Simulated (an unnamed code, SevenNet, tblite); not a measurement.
# How well does each level of theory give the c axis length of 1T (CdI2-type) ZrSe₂?

Reference value: 6.122 Å (measured, temperature not stated, zero-point anharmonic expansion removed (computed with revB86b-DF2); no thermal correction; as tabulated in Björkman (2014), arXiv:1406.2436).

| level (code) | value (Å) | difference (%) |
|---|---|---|
| GFN2-xTB (tblite) | 5.366 | -12.3 |
| SevenNet-0 | 6.863 | +12.1 |
| LDA (unnamed code) | 5.948 | -2.84 |
| PBE (unnamed code) | 6.875 | +12.3 |
| PBE-D3(BJ) (unnamed code) | 6.032 | -1.47 |
| PBE-D4 (unnamed code) | 6.125 | +0.05 |
| rVV10 (unnamed code) | 6.174 | +0.85 |
| HSE06 (unnamed code) | 6.762 | +10.5 |
| PBE0 (unnamed code) | 6.752 | +10.3 |

Leaving aside GFN2-xTB (doubt noted below): The reference's temperature isn't stated, so close values are not ranked against it. Off by more than 1.75 %, or 2.45 % on the side where a correction would as a rule narrow the miss (bounds picked here): PBE (+12.3 %), SevenNet-0 (+12.1 %), HSE06 (+10.5 %), PBE0 (+10.3 %), LDA (-2.84 %).

The measured value is corrected for zero-point expansion but not for thermal expansion, which therefore enters the comparison. SevenNet-0: the potential was trained on PBE and PBE+U data, and its c axis lies close to PBE's. GFN2-xTB: the cell has another shape than the first-principles one, perhaps another minimum in the same group. GFN2-xTB: the method was fitted mainly to molecules. GFN2-xTB: the run uses a supercell at the zone centre in place of a k mesh. LDA: LDA has no dispersion term either, though it tends to give short spacings of layers, chains or molecules. LDA, PBE-D3(BJ): the gap of the solid is closed or nearly closed in this run. PBE: for a layered or molecular solid the relaxed cell lies over 5 % above the published volume, where the minimum can be shallow. PBE, HSE06, PBE0: the cell comes from a level without a dispersion term, which matters for the spacing of layers, chains or molecules. Cutoffs and k meshes differ between the levels. The unnamed code's density-functional and Hartree–Fock values are scalar-relativistic unless marked +SOC, with PAW data made under PBE.

Machine-learned potentials (SevenNet-0) are trained on DFT data: a solid inside that data is no test of them.

Differences are worked out from the printed values.

The unnamed code is a quantum-chemistry and plane-wave program.
